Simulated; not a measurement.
## How well does each level of theory give the band gap of wurtzite BeO?

Reference value: 11.29 eV (measured, zero-point renormalisation of 699 meV (computed, non-adiabatic AHC, without the lattice-expansion part) added back here; inputs from Miglio et al. (2020), arXiv:2011.12765).

| level (code) | value (eV) | cell (Å³/atom) |
|---|---|---|
| LDA | 7.54 (direct) | 6.90 |
| PBE | 7.61 (direct) | 6.90 |
| r²SCAN+rVV10 | 8.54 (direct) | 6.82 |
| dielectric-dependent PBE hybrid | ___ | 6.90 |
| Hartree–Fock | 18.95 (direct) | 6.90 |

Task: Some entries are withheld; supply them.

Result: 
- dielectric-dependent PBE hybrid, value (eV): 11.02 (direct)

Errors against the reference: LDA -3.75 eV, PBE -3.68 eV, r²SCAN+rVV10 -2.75 eV, dielectric-dependent PBE hybrid -0.27 eV, Hartree–Fock +7.66 eV.

Of the ranked levels dielectric-dependent PBE hybrid (-0.27 eV) comes nearest. Farthest off among them: Hartree–Fock (+7.66 eV). Of the ranked levels only dielectric-dependent PBE hybrid lands within 1 eV.

Density-functional gaps are differences of (generalised) Kohn–Sham levels of a static lattice; semilocal ones lie below quasiparticle gaps as a rule. Measured gaps hold zero-point and thermal shifts unless a correction is named.  Values are at the measured cell; r²SCAN+rVV10 at the level's own equilibrium cell. Cutoffs and k meshes differ between the levels. The program's density-functional and Hartree–Fock values are scalar-relativistic unless marked +SOC, with PAW data made under PBE.

Differences are worked out from the printed values.
